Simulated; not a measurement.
**The cluster Li₃H₃− (doublet): one molecule under many settings**

How do the results and run time of the cluster Li₃H₃− (doublet) respond when the settings are drawn wide?

Program: an electronic-structure code, Gaussian basis. Level of theory: the settings change from run to run. These are calculated values, not measurements.

1 further run of the same task is left out (set aside as unsound or not needed). Runs told in other sessions of the task aren't counted.

### 1 The geometry

The geometry comes from an earlier relaxation with PBE-D4 in a triple-zeta def2 set; it is a stationary point.

6 atoms, charge -1, spin multiplicity 2.

Atoms are counted from 1 here; the program's logs count them from 0.

Bond lengths: Li1–Li2 3.039 Å, Li1–Li3 2.447 Å, Li1–H4 1.764 Å, Li1–H6 1.775 Å, Li2–Li3 2.447 Å, Li2–H4 1.764 Å, Li2–H5 1.775 Å, Li3–H5 1.787 Å, Li3–H6 1.787 Å. Angles: Li2–Li1–Li3 51.6°, Li2–Li1–H4 30.5°, Li2–Li1–H6 96.1°, Li3–Li1–H4 53.0°, Li3–Li1–H6 46.8°, H4–Li1–H6 98.3°, Li1–Li2–Li3 51.6°, Li1–Li2–H4 30.5°, Li1–Li2–H5 96.1°, Li3–Li2–H4 53.0°, Li3–Li2–H5 46.8°, H4–Li2–H5 98.3°, Li1–Li3–Li2 76.8°, Li1–Li3–H5 119.9°, Li1–Li3–H6 46.4°, Li2–Li3–H5 46.4°, Li2–Li3–H6 119.9°, H5–Li3–H6 146.0° and more.

Coordinates:

```xyz
6
H3Li3
Li    0.12037   -1.76187    0.14209
Li    0.00490    0.70873   -1.62402
Li   -0.09276    0.58002    0.81785
H    -0.82864   -0.50925   -0.65871
H     0.33267    1.88041   -0.33169
H     0.46345   -0.89803    1.65449
```

### 2 wB97M-V/pcseg-2

This run has charge -2, multiplicity 1, atoms shaken by 0.15 Å, a grid of angular degree 11.

File in.yaml:

```yaml
crystal:
  periodic: [false, false, false]
  atoms:
    - {symbol: Li, position_ang: [0.207750, -1.952427, 0.042394]}
    - {symbol: Li, position_ang: [-0.039730, 0.627767, -1.783932]}
    - {symbol: Li, position_ang: [0.139954, 0.367602, 0.814872]}
    - {symbol: H, position_ang: [-0.759202, -0.444932, -0.927961]}
    - {symbol: H, position_ang: [0.355729, 1.741548, -0.387273]}
    - {symbol: H, position_ang: [0.536054, -0.910138, 1.568725]}
basis:
  gaussian: {orbitals: pcseg-2, final_grid: {core_spheres: 5, valence_spheres: 4, degree: 11}}
total_charge: -2
hamiltonian: {xc: {name: wB97M-V}}
scf: {omitted_lower_state_checks: [starts]}
output: {forces: true}
```

Launch:

```bash
$ dft run in.yaml --threads 4 --pin off --events-out ev --progress --plain --max-ram 3916MiB
```

The log of the run (excerpt; [...] marks lines left out):

```text
Functional definition: wB97M-V
  name "wB97M-V"
  cite "Mardirossian & Head-Gordon, J. Chem. Phys. 144, 214110 (2016) doi:10.1063/1.4952647"
  cite "Becke, J. Chem. Phys. 107, 8554 (1997) doi:10.1063/1.475007"
  cite "Vydrov & Van Voorhis, J. Chem. Phys. 133, 244103 (2010) doi:10.1063/1.3521275"
  # Of w^i u^j: cxij and so on, Table III.
[...]
  gx(w, u) = 1 - cx + cx01*u + cx10*w
  gss(w, u) = css00 + css04*u^4 + css10*w + css20*w^2 + css43*w^4*u^3
  gos(w, u) = cos00 + cos10*w + (cos20 + cos21*u)*w^2 + (cos60 + cos61*u)*w^6
[...]
      + integral(e_c_pw_mod_opposite_spin*gos(b97_w_opposite, b97_u_opposite)) + vv10(b, c)
[...]
564 factors; their error is unknown
216 factors; integrals over basis functions are off by at most 3.6e-5 eV
[...]
a density is far from that of the atoms, so the factors are made again for it
730 factors; integrals over basis functions are off by at most 1.1e-3 eV
235 factors; integrals over basis functions are off by at most 2.4e-5 eV
mean field -657.82294014 eV, -24.1745471617 hartree, gradient 2.8e-5 eV, S^2 0.000000; 0 other end points of the search recorded, 0 dependent functions left out
[...]
reference -657.82300355 eV, -24.1745494920 hartree; 7, 7 occupied and 80, 80 virtual orbitals, 730 factors
Total energy: -657.82300355 eV, -24.1745494920 hartree
Atom 0 at     0.207750    -1.952427     0.042394 Å, force    -0.134426     0.315817    -0.202460 eV/Å
Atom 1 at    -0.039730     0.627767    -1.783932 Å, force     0.438059     0.564597    -0.178895 eV/Å
Atom 2 at     0.139954     0.367602     0.814872 Å, force    -0.453509     0.900622    -1.195975 eV/Å
Atom 3 at    -0.759202    -0.444932    -0.927961 Å, force    -0.255430    -1.067212     0.949881 eV/Å
Atom 4 at     0.355729     1.741548    -0.387273 Å, force     0.162044     0.286160     0.075892 eV/Å
Atom 5 at     0.536054    -0.910138     1.568725 Å, force     0.243263    -0.999984     0.551557 eV/Å
Dipole moment:    -0.450955     1.133726     1.208318 e Å
Checks for a lower state left out: starts
```

It took 2.8 s on 4 threads of Arm Neoverse V1, shared host.

Largest force 1.564 eV/Å.

### 3 r2SCAN50/pcseg-2

This run has restricted open-shell orbitals, atoms shaken by 0.03 Å, finite nuclei.

File in.yaml:

```yaml
crystal:
  periodic: [false, false, false]
  atoms:
    - {symbol: Li, position_ang: [0.083064, -1.764512, 0.111239]}
    - {symbol: Li, position_ang: [-0.004608, 0.738086, -1.587654]}
    - {symbol: Li, position_ang: [-0.130557, 0.579609, 0.825710]}
    - {symbol: H, position_ang: [-0.820851, -0.554848, -0.626622]}
    - {symbol: H, position_ang: [0.299876, 1.861823, -0.306808]}
    - {symbol: H, position_ang: [0.422357, -0.899768, 1.631127]}
basis:
  gaussian: {orbitals: pcseg-2, nuclear_model: gaussian}
total_charge: -1
magnetization: {spin_polarized: false, initial_magnetization: 1}
hamiltonian: {xc: {name: r2SCAN50}}
scf: {omitted_lower_state_checks: [starts]}
output: {forces: true}
```

The command is unchanged.

The log of the run (excerpt; [...] marks lines left out):

```text
Functional definition: r2SCAN50
  name "r2SCAN50"
  cite "Bursch, Neugebauer, Ehlert & Grimme, J. Chem. Phys. 156, 134105 (2022) doi:10.1063/5.0086040"
  cite "Furness, Kaplan, Ning, Perdew & Sun, J. Phys. Chem. Lett. 11, 8208 (2020) doi:10.1021/acs.jpclett.0c02405"
  cite "Furness, Kaplan, Ning, Perdew & Sun, J. Phys. Chem. Lett. 11, 9248 (2020) doi:10.1021/acs.jpclett.0c03077"
  parent r2scan
[...]
564 factors; their error is unknown
[...]
mean field -662.28884162 eV, -24.3386660142 hartree, gradient 2.2e-5 eV, S^2 0.750000; 0 other end points of the search recorded, 0 dependent functions left out
[...]
reference -662.28886626 eV, -24.3386669195 hartree; 7, 6 occupied and 80, 81 virtual orbitals, 564 factors
Total energy: -662.28886626 eV, -24.3386669195 hartree
Atom 0 at     0.083064    -1.764512     0.111239 Å, force     0.178488    -0.000332     0.067344 eV/Å
Atom 1 at    -0.004608     0.738086    -1.587654 Å, force    -0.006364    -0.293924    -0.023111 eV/Å
Atom 2 at    -0.130557     0.579609     0.825710 Å, force     0.036091    -0.169971    -0.073016 eV/Å
Atom 3 at    -0.820851    -0.554848    -0.626622 Å, force    -0.207534     0.346327    -0.165636 eV/Å
Atom 4 at     0.299876     1.861823    -0.306808 Å, force    -0.019708     0.215679     0.052442 eV/Å
Atom 5 at     0.422357    -0.899768     1.631127 Å, force     0.019027    -0.097779     0.141977 eV/Å
Dipole moment:    -0.743469     0.372956     0.645821 e Å
Checks for a lower state left out: starts
```

Run time: 1.9 s. Hardware: 4 threads of Arm Neoverse V1, shared host.

Largest force 0.436 eV/Å.

### 4 PBE0/cc-pVDZ

Options: D4 dispersion.

File in.yaml:

```yaml
crystal:
  periodic: [false, false, false]
  atoms:
    - {symbol: Li, position_ang: [0.120371, -1.761872, 0.142091]}
    - {symbol: Li, position_ang: [0.004896, 0.708726, -1.624020]}
    - {symbol: Li, position_ang: [-0.092756, 0.580016, 0.817850]}
    - {symbol: H, position_ang: [-0.828639, -0.509252, -0.658709]}
    - {symbol: H, position_ang: [0.332666, 1.880408, -0.331688]}
    - {symbol: H, position_ang: [0.463452, -0.898026, 1.654486]}
basis:
  gaussian: {orbitals: cc-pVDZ}
total_charge: -1
magnetization: {spin_polarized: true, initial_magnetization: 1}
hamiltonian: {xc: {name: PBE0}, dispersion: d4}
scf: {omitted_lower_state_checks: [starts]}
output: {forces: true}
```

Launched as before.

The log of the run (excerpt; [...] marks lines left out):

```text
Functional definition: PBE0
  name "PBE0"
  cite "Adamo & Barone, J. Chem. Phys. 110, 6158 (1999) doi:10.1063/1.478522"
  cite "Perdew, Burke & Ernzerhof, Phys. Rev. Lett. 77, 3865 (1996) doi:10.1103/PhysRevLett.77.3865"
  parent pbe
[...]
516 factors; integrals over basis functions are off by at most 3.9e-4 eV
[...]
mean field -660.98861061 eV, -24.2908834058 hartree, gradient 3.3e-6 eV, S^2 0.750293; 0 other end points of the search recorded, 0 dependent functions left out
[...]
reference -660.98864533 eV, -24.2908846816 hartree; 7, 6 occupied and 50, 51 virtual orbitals, 516 factors
Total energy: -661.14906438 eV, -24.2967799730 hartree
Atom 0 at     0.120371    -1.761872     0.142091 Å, force     0.023237    -0.018665    -0.048625 eV/Å
Atom 1 at     0.004896     0.708726    -1.624020 Å, force     0.023956    -0.038282    -0.034121 eV/Å
Atom 2 at    -0.092756     0.580016     0.817850 Å, force    -0.004743     0.016036     0.021669 eV/Å
Atom 3 at    -0.828639    -0.509252    -0.658709 Å, force    -0.074505    -0.013130    -0.011035 eV/Å
Atom 4 at     0.332666     1.880408    -0.331688 Å, force     0.013889     0.083883    -0.003898 eV/Å
Atom 5 at     0.463452    -0.898026     1.654486 Å, force     0.018166    -0.029842     0.076011 eV/Å
Dipole moment:    -0.678482     0.549670     0.814168 e Å
Checks for a lower state left out: starts
```

Wall time 0.9 s (4 threads of Arm Neoverse V1, shared host).

Largest force 0.085 eV/Å, ⟨S²⟩ 0.750.

### 5 r2SCAN/STO-3G

Options: charge -2, multiplicity 1, high accuracy.

in.yaml: that of step 4 with these lines changed.

```diff
@@ -10,7 +10,6 @@
 basis:
-  gaussian: {orbitals: cc-pVDZ}
-total_charge: -1
-magnetization: {spin_polarized: true, initial_magnetization: 1}
-hamiltonian: {xc: {name: PBE0}, dispersion: d4}
+  gaussian: {orbitals: STO-3G}
+total_charge: -2
+hamiltonian: {xc: {name: r2SCAN}}
+accuracy: high
 scf: {omitted_lower_state_checks: [starts]}
-output: {forces: true}
```

Launched as before.

The log of the run (excerpt; [...] marks lines left out):

```text
Functional definition: r2SCAN
  name "r2SCAN"
  cite "Furness, Kaplan, Ning, Perdew & Sun, J. Phys. Chem. Lett. 11, 8208 (2020) doi:10.1021/acs.jpclett.0c02405"
  cite "Furness, Kaplan, Ning, Perdew & Sun, J. Phys. Chem. Lett. 11, 9248 (2020) doi:10.1021/acs.jpclett.0c03077"
  parent r2scan
[...]
333 factors; integrals over basis functions are off by at most 1.3e-9 eV
[...]
mean field -644.25135901 eV, -23.6758007542 hartree, gradient 2.1e-8 eV, S^2 0.000000; 0 other end points of the search recorded, 0 dependent functions left out
reference -644.25135968 eV, -23.6758007790 hartree; 7, 7 occupied and 11, 11 virtual orbitals, 333 factors
Total energy: -644.25135968 eV, -23.6758007790 hartree
Checks for a lower state left out: starts
```

Wall time 1.4 s (4 threads of Arm Neoverse V1, shared host).

### 6 The runs in one table

```tsv
level	charge	multiplicity	geometry	functions	energy (eV)	time
wB97M-V/pcseg-2	-2	1	shaken	87	-657.823	2.8 s
r2SCAN50/pcseg-2	-1	2	shaken	87	-662.289	1.9 s
PBE0/cc-pVDZ	-1	2	relaxed	57	-661.149	0.9 s
r2SCAN/STO-3G	-2	1	relaxed	18	-644.251	1.4 s
```

### 7 What came out

| quantity | value |
| --- | --- |
| runs | 4 |
| quickest | PBE0/cc-pVDZ, 0.9 s |
| slowest | wB97M-V/pcseg-2, 2.8 s |

**Reading.** The runs differ in state or geometry as well as level, so their energies can't be set against each other. wB97M-V/pcseg-2 took 3 times as long as PBE0/cc-pVDZ. The jobs differ in tasks and options as well as level. At the PBE-D4/def2-TZVPD geometry and in the same state, the sound runs without point charges leave forces up to 0.09 eV/Å (PBE0/cc-pVDZ), against 0.4 eV/Å where the atoms were moved.

A small anion of this charge may not be bound in the gas phase; the finite basis can hold electrons that would leave.
